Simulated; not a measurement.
**SiH2Cl2: geometry at several levels**

Aim: geometry at several levels, for SiH2Cl2, with the cost of each level.

Program: an electronic-structure code. Level of theory: the levels named in each step. These are calculated values, not measurements.

**Experimental background.**

From NIST CCCBDB Release 22 (SRD 101), experimental dipoles, for the gas of Cl2H2Si: dipole moment 1.13 D.

The runs below are set against these values where they give the same quantity.

### Step 1. Starting point

Bond lengths: Cl1–Si2 2.009 Å, Si2–Cl3 2.009 Å, Si2–H4 1.455 Å, Si2–H5 1.455 Å. Angles: Cl1–Si2–Cl3 109.6°, Cl1–Si2–H4 108.7°, Cl1–Si2–H5 108.7°, Cl3–Si2–H4 108.7°, Cl3–Si2–H5 108.7°, H4–Si2–H5 112.5°.

Structure file:

```xyz
5

Cl   -1.6340    0.3967   -0.0115
Si   -0.0173   -0.7958    0.0367
Cl    1.6497    0.3249   -0.0218
H    -0.0298   -1.5476    1.2821
H    -0.0399   -1.6589   -1.1342
```

### Step 2. A rough first relaxation, PBE-D4/def2-SVP

This run stands in another session on the same molecule. It ended at:

```xyz
5

Cl   -1.6892    0.4233   -0.0125
Si   -0.0173   -0.7967    0.0368
Cl    1.7060    0.3490   -0.0231
H    -0.0303   -1.5710    1.3164
H    -0.0405   -1.6853   -1.1661
```

### Step 3. Relaxation, PBE0-D4/def2-TZVPP

This run stands in another session on the same molecule. It ended at:

```xyz
5

Cl   -1.6643    0.4069   -0.0119
Si   -0.0173   -0.7964    0.0367
Cl    1.6804    0.3337   -0.0223
H    -0.0300   -1.5560    1.3011
H    -0.0401   -1.6689   -1.1523
```

### Step 4. Relaxation, CCSD(T)/cc-pV(T+d)Z

Input file input.yaml:

```yaml
crystal:
  periodic: [false, false, false]
  atoms:
    - { symbol: Cl, position_ang: [-1.66430511, 0.40691315, -0.01186025] }
    - { symbol: Si, position_ang: [-0.01731754, -0.79640161, 0.03674641] }
    - { symbol: Cl, position_ang: [1.68040139, 0.3337132, -0.02231893] }
    - { symbol: H, position_ang: [-0.029987, -1.55595241, 1.30113077] }
    - { symbol: H, position_ang: [-0.04013174, -1.66894233, -1.152328] }
basis:
  gaussian: { orbitals: "cc-pV(T+d)Z.json" }
correlation:
  method: ccsd_t
relax:
  f_tol: 0.002
  max_steps: 40
```

Command:

```console
dft run input.yaml --threads 8 --pin off --max-ram 22528MiB --backend cpu --events-out ev --progress --plain --runs-dir out
```

The log of the run, shortened:

```text
Warning: RAYON_NUM_THREADS=8 ignored (pool sized by the plan → 8); use --threads N
[...]
Functional definition: HF
[...]
982 factors; integrals over basis functions are off by at most 2.6e-4 eV
[...]
mean field -32905.66823195 eV, -1209.2610032612 hartree, gradient 4.0e-6 eV, S^2 0.000000; 0 other end points of the search recorded, 0 dependent functions left out
15 core orbitals not correlated: weight in the atoms' cores, before any rotation towards them, 1.000 or more for the frozen orbitals, at most 0.000 for the correlated occupied ones
reference -32905.66823195 eV, -1209.2610032612 hartree; 10, 10 occupied and 120, 120 virtual orbitals, 982 factors
second order -13.57245249 eV of doubles, -0.00000000 eV of singles
cycle   1  -14.44712649 eV  change   -8.7e-1 eV  update   7.1e-2
[...]
perturbative correction -0.59826370 eV, -0.0219857854 hartree
[...]
relax step   1: F+E_penalty+E_count = -32921.08541209 eV  Δ(F+E_penalty+E_count) = +0.000e0 eV  max|allowed force component| = 2.436e-1 eV/Å  Δτ_max = 0.0000 Å  (61 SCF iters, accepted)
[...]
relax step   3: F+E_penalty+E_count = -32921.08729126 eV  Δ(F+E_penalty+E_count) = -2.399e-4 eV  max|allowed force component| = 4.503e-3 eV/Å  Δτ_max = 0.0038 Å  (53 SCF iters, accepted)
[...]
relax step   4: F+E_penalty+E_count = -32921.08729357 eV  Δ(F+E_penalty+E_count) = -2.312e-6 eV  max|allowed force component| = 1.990e-4 eV/Å  Δτ_max = 0.0004 Å  (54 SCF iters, accepted)
982 factors; integrals over basis functions are off by at most 2.7e-4 eV
[...]
mean field -32905.67141279 eV, -1209.2611201550 hartree, gradient 1.3e-6 eV, S^2 0.000000; 1 other end points of the search recorded, 0 dependent functions left out
15 core orbitals not correlated: weight in the atoms' cores, before any rotation towards them, 1.000 or more for the frozen orbitals, at most 0.000 for the correlated occupied ones
reference -32905.67141279 eV, -1209.2611201550 hartree; 10, 10 occupied and 120, 120 virtual orbitals, 982 factors
second order -13.57033687 eV of doubles, -0.00000000 eV of singles
[...]
cycle   9  -14.81746714 eV  change    3.5e-7 eV  update   5.5e-6
perturbative correction -0.59841361 eV, -0.0219912947 hartree
[...]
Total energy: -32921.08729355 eV, -1209.8276433235 hartree
Atom 0 at    -1.671228     0.408340    -0.011897 Å, force    -0.000056    -0.000177     0.000008 eV/Å
Atom 1 at    -0.017338    -0.797327     0.036789 Å, force    -0.000001    -0.000038     0.000002 eV/Å
Atom 2 at     1.687379     0.334836    -0.022399 Å, force     0.000048    -0.000179     0.000008 eV/Å
Atom 3 at    -0.030036    -1.557115     1.293558 Å, force     0.000004     0.000195    -0.000054 eV/Å
Atom 4 at    -0.040118    -1.669404    -1.144680 Å, force     0.000004     0.000199     0.000036 eV/Å
Dipole moment:    -0.005204    -0.239365     0.011045 e Å
```

It took 67 s on 8 threads of Arm Neoverse V2, shared host; peak memory 1.7 GiB.

Relaxation path:

| step | E - E(step 1) (eV) | largest force component (eV/Å) |
| --- | --- | --- |
| 1 | 0.0000 | 0.2436 |
| 2 | -0.0016 | 0.0489 |
| 3 | -0.0019 | 0.0045 |
| 4 | -0.0019 | 0.0002 |

Step 1 is the start.

Before: Bond lengths: Cl1–Si2 2.040 Å, Si2–Cl3 2.040 Å, Si2–H4 1.475 Å, Si2–H5 1.475 Å. Angles: Cl1–Si2–Cl3 110.1°, Cl1–Si2–H4 108.5°, Cl1–Si2–H5 108.5°, Cl3–Si2–H4 108.5°, Cl3–Si2–H5 108.5°, H4–Si2–H5 112.7°.

After: Bond lengths: Cl1–Si2 2.047 Å, Si2–Cl3 2.047 Å, Si2–H4 1.469 Å, Si2–H5 1.469 Å. Angles: Cl1–Si2–Cl3 110.3°, Cl1–Si2–H4 108.5°, Cl1–Si2–H5 108.5°, Cl3–Si2–H4 108.5°, Cl3–Si2–H5 108.5°, H4–Si2–H5 112.4°.

### Step 5. Geometries side by side

```
              level  Cl1–Si2 (Å)  Si2–Cl3 (Å)  rotational constants (MHz)  dipole (D)  CPU time
 PBE0-D4/def2-TZVPP       2.0403       2.0403         14157, 2543, 2213.1        1.15      24 s
CCSD(T)/cc-pV(T+d)Z       2.0473       2.0473       14127, 2522.8, 2196.4        1.15   8.5 min
```

Constants are for the commonest isotopes at the equilibrium geometry; times are CPU times of the relaxations.

### Step 6. Results

```
                      quantity    value
Cl1–Si2 at CCSD(T)/cc-pV(T+d)Z  2.047 Å
Si2–Cl3 at CCSD(T)/cc-pV(T+d)Z  2.047 Å
```

What this shows: The Cl–Si distance spreads over 0.007 Å, from PBE0-D4/def2-TZVPP (shortest) to CCSD(T)/cc-pV(T+d)Z. Measured dipole moment of Cl2H2Si: 1.13 D (NIST CCCBDB Release 22 (SRD 101), experimental dipoles). This calculation gives 1.15 D (+1.9 %). That is CCSD(T)/cc-pV(T+d)Z.
